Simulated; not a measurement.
# CH4 (singlet): correlated methods under varied settings at scale of all distances = 1.784

What do other methods and options give for CH4 (singlet) at this geometry, and how long do they take?

Method: the settings change from run to run; program: unnamed code, Gaussian basis.

16 further runs of the same task are left out: 2 for a known fault of the program, 12 that didn't finish, 2 set aside as unsound or not needed. Runs told in other sessions of the task aren't counted.

### 1 What is computed

The geometry derives from a PBE0/def2-TZVP stationary point (not a proven minimum). All distances are scaled together.

5 atoms, charge 0, spin multiplicity 1.

Atoms are counted from 1 here; the program's logs count them from 0.

No contacts short enough for the rule that draws bonds.

### 2 CCSD(T) on RHF/6-31G

in.yaml reads:

```yaml
crystal:
  periodic: [false, false, false]
  atoms:
    - {symbol: C, position_ang: [0.000000, 0.000000, 0.000000]}
    - {symbol: H, position_ang: [1.120418, 1.123939, 1.122533]}
    - {symbol: H, position_ang: [-1.126740, -1.118089, 1.122046]}
    - {symbol: H, position_ang: [-1.117844, 1.120647, -1.128375]}
    - {symbol: H, position_ang: [1.124167, -1.126497, -1.116203]}
basis:
  gaussian: {orbitals: 6-31G}
magnetization: {spin_polarized: false}
correlation: {method: ccsd_t, electrons: outside_noble_gas}
accuracy: high
output: {forces: true}
```

The run is started by

```
$ dft run in.yaml --threads 1 --pin off --events-out ev --progress --plain --max-ram 2393MiB
```

Output, shortened:

```text
Functional definition: HF
  name "HF"
  cite "Fock, Z. Phys. 61, 126 (1930) doi:10.1007/BF01340294"
  parent pbe
[...]
412 factors; integrals over basis functions are off by at most 1.2e-9 eV
[...]
mean field -1077.54261106 eV, -39.5989605717 hartree, gradient 8.5e-8 eV, S^2 0.000000; 0 other end points of the search recorded, 0 dependent functions left out; unrestricted orbitals would lower it
[...]
unrestricted determinant -1080.38189472 eV, -39.7033023219 hartree, S^2 2.2681
1 core orbitals not correlated: weight in the atoms' cores, before any rotation towards them, 1.000 or more for the frozen orbitals, at most 0.000 for the correlated occupied ones
reference -1077.54261106 eV, -39.5989605717 hartree; 4, 4 occupied and 12, 12 virtual orbitals, 412 factors
second order -4.89135333 eV of doubles, -0.00000000 eV of singles
cycle   1  -5.38334882 eV  change   -4.9e-1 eV  update   1.7e-1
[...]
cycle  25  -6.52144907 eV  change  -2.8e-10 eV  update  4.5e-10
perturbative correction -0.49851305 eV, -0.0183200165 hartree
WARN: the results are in doubt because among natural orbitals full CI differs from the method by -0.180 eV
[...]
Total energy: -1084.56257318 eV, -39.8569394214 hartree
Atom 0 at     0.000000     0.000000     0.000000 Å, force    -0.000000     0.000000     0.000004 eV/Å
Atom 1 at     1.120418     1.123939     1.122533 Å, force    -1.659812    -1.665029    -1.662946 eV/Å
Atom 2 at    -1.126740    -1.118089     1.122046 Å, force     1.669179     1.656363    -1.662225 eV/Å
Atom 3 at    -1.117844     1.120647    -1.128375 Å, force     1.655999    -1.660152     1.671600 eV/Å
Atom 4 at     1.124167    -1.126497    -1.116203 Å, force    -1.665366     1.668818     1.653568 eV/Å
Dipole moment:    -0.000000     0.000000     0.000000 e Å
In doubt: among natural orbitals full CI differs from the method by -0.180 eV
```

Wall time 0.42 s (1 thread of Arm Neoverse V2, shared host).

From the report: correlation -7.0200 eV; T1 0.029; largest double amplitude 0.16. The program marks this result as in doubt; its last lines say why.

### 3 CCSDT(Q)/6-31G

in.yaml: that of step 2 with these lines changed.

```diff
@@ -11,4 +11,5 @@
 magnetization: {spin_polarized: false}
-correlation: {method: ccsd_t, electrons: outside_noble_gas}
-accuracy: high
+hamiltonian: {xc: {name: B3LYP}}
+correlation: {method: ccsdt_q, electrons: outside_noble_gas}
+scf: {lower_state_search: off}
 output: {forces: true}
```

The command is unchanged.

Output, shortened:

```text
Functional definition: B3LYP
  name "B3LYP"
  cite "Stephens, Devlin, Chabalowski & Frisch, J. Phys. Chem. 98, 11623 (1994) doi:10.1021/j100096a001"
  cite "Becke, Phys. Rev. A 38, 3098 (1988) doi:10.1103/PhysRevA.38.3098"
  cite "Lee, Yang & Parr, Phys. Rev. B 37, 785 (1988) doi:10.1103/PhysRevB.37.785"
  cite "Vosko, Wilk & Nusair, Can. J. Phys. 58, 1200 (1980) doi:10.1139/p80-159"
[...]
400 factors; integrals over basis functions are off by at most 2.2e-8 eV
[...]
mean field -1088.81388765 eV, -40.0131723466 hartree, gradient 3.8e-7 eV, S^2 0.000000; 0 other end points of the search recorded, 0 dependent functions left out; unrestricted orbitals would lower it
1 core orbitals not correlated: weight in the atoms' cores, before any rotation towards them, 1.000 or more for the frozen orbitals, at most 0.000 for the correlated occupied ones
reference -1077.15153826 eV, -39.5845889113 hartree; 4, 4 occupied and 12, 12 virtual orbitals, 400 factors
second order -5.29011132 eV of doubles, -0.38203133 eV of singles
cycle   1  -5.72555732 eV  change   -1.0e-1 eV  update   2.0e-1
[...]
cycle  16  -7.47153864 eV  change   -5.9e-7 eV  update   4.5e-7
perturbative correction -0.05657737 eV, -0.0020791799 hartree
[...]
Total energy: -1084.67965426 eV, -39.8612420717 hartree
Atom 0 at     0.000000     0.000000     0.000000 Å, force     0.000000    -0.000000     0.000002 eV/Å
Atom 1 at     1.120418     1.123939     1.122533 Å, force    -1.580542    -1.585510    -1.583526 eV/Å
Atom 2 at    -1.126740    -1.118089     1.122046 Å, force     1.589462     1.577257    -1.582840 eV/Å
Atom 3 at    -1.117844     1.120647    -1.128375 Å, force     1.576912    -1.580866     1.591767 eV/Å
Atom 4 at     1.124167    -1.126497    -1.116203 Å, force    -1.585831     1.589118     1.574597 eV/Å
Dipole moment:    -0.000000    -0.000000     0.000000 e Å
Checks for a lower state left out: starts, cluster_reference, orbital_swaps, neighbouring_geometries, increment
```

Wall time 1.8 s (1 thread of Arm Neoverse V2, shared host).

From the report: correlation -7.5281 eV; T1 0.025; largest double amplitude 0.17. The orbitals are Kohn-Sham ones, so correlation energy and T1 don't compare with those on Hartree-Fock orbitals.

### 4 CCSDTQ/6-31G

in.yaml: that of step 3 with these lines changed.

```diff
@@ -11,5 +11,3 @@
 magnetization: {spin_polarized: false}
-hamiltonian: {xc: {name: B3LYP}}
-correlation: {method: ccsdt_q, electrons: outside_noble_gas}
-scf: {lower_state_search: off}
-output: {forces: true}
+hamiltonian: {xc: {name: PBE0}}
+correlation: {method: ccsdtq, electrons: outside_noble_gas}
```

Same command.

Output, shortened:

```text
Functional definition: PBE0
  name "PBE0"
  cite "Adamo & Barone, J. Chem. Phys. 110, 6158 (1999) doi:10.1063/1.478522"
  cite "Perdew, Burke & Ernzerhof, Phys. Rev. Lett. 77, 3865 (1996) doi:10.1103/PhysRevLett.77.3865"
  parent pbe
[...]
400 factors; integrals over basis functions are off by at most 2.2e-8 eV
[...]
mean field -1086.71186729 eV, -39.9359245232 hartree, gradient 2.5e-6 eV, S^2 0.000000; 0 other end points of the search recorded, 0 dependent functions left out; unrestricted orbitals would lower it
[...]
unrestricted determinant -1079.99365891 eV, -39.6890349191 hartree, S^2 2.1069
1 core orbitals not correlated: weight in the atoms' cores, before any rotation towards them, 1.000 or more for the frozen orbitals, at most 0.000 for the correlated occupied ones
reference -1077.30660424 eV, -39.5902874813 hartree; 4, 4 occupied and 12, 12 virtual orbitals, 400 factors
second order -5.18709395 eV of doubles, -0.24467718 eV of singles
cycle   1  -5.58071590 eV  change   -1.9e-1 eV  update   2.0e-1
[...]
cycle  24  -7.37792389 eV  change   -5.0e-8 eV  update   9.1e-8
Total energy: -1084.68452814 eV, -39.8614211834 hartree
```

It took 3.6 s on 1 thread of Arm Neoverse V2, shared host.

From the report: correlation -7.3779 eV; T1 0.022; largest double amplitude 0.17. The orbitals are Kohn-Sham ones, so correlation energy and T1 don't compare with those on Hartree-Fock orbitals.

### 5 All runs side by side

Where basis and cores are those of an earlier FCI/6-31G run (-1084.6966 eV), and the records show the same count of frozen orbitals and kind of state, the miss against it is given; a blank cell means that this couldn't be shown. † marks a result that the program doubts.

| level | correlated | functions | energy (eV) | from FCI (meV) | time |
| --- | --- | --- | --- | --- | --- |
| CCSD(T) on RHF/6-31G † | outside noble gas | 17 | -1084.5626 | 134.0 | 0.42 s |
| CCSDT(Q)/6-31G (on B3LYP orbitals) | outside noble gas | 17 | -1084.6797 | 16.9 | 1.8 s |
| CCSDTQ/6-31G (on PBE0 orbitals) | outside noble gas | 17 | -1084.6845 | 12.1 | 3.6 s |

### 6 Outcome

| quantity | value |
| --- | --- |
| runs | 3 |
| quickest | CCSD(T) on RHF/6-31G †, 0.42 s |
| slowest | CCSDTQ/6-31G (on PBE0 orbitals), 3.6 s |

In words: Total energies in different bases, with other cores or another treatment of relativity can't be set against each other. CCSDTQ/6-31G (on PBE0 orbitals) took 9 times as long as CCSD(T) on RHF/6-31G †; the jobs differ in more than the method. Among the correlated runs with a miss given, it spans +12 to +134 meV. Cores frozen from Kohn-Sham orbitals shift the total energy.
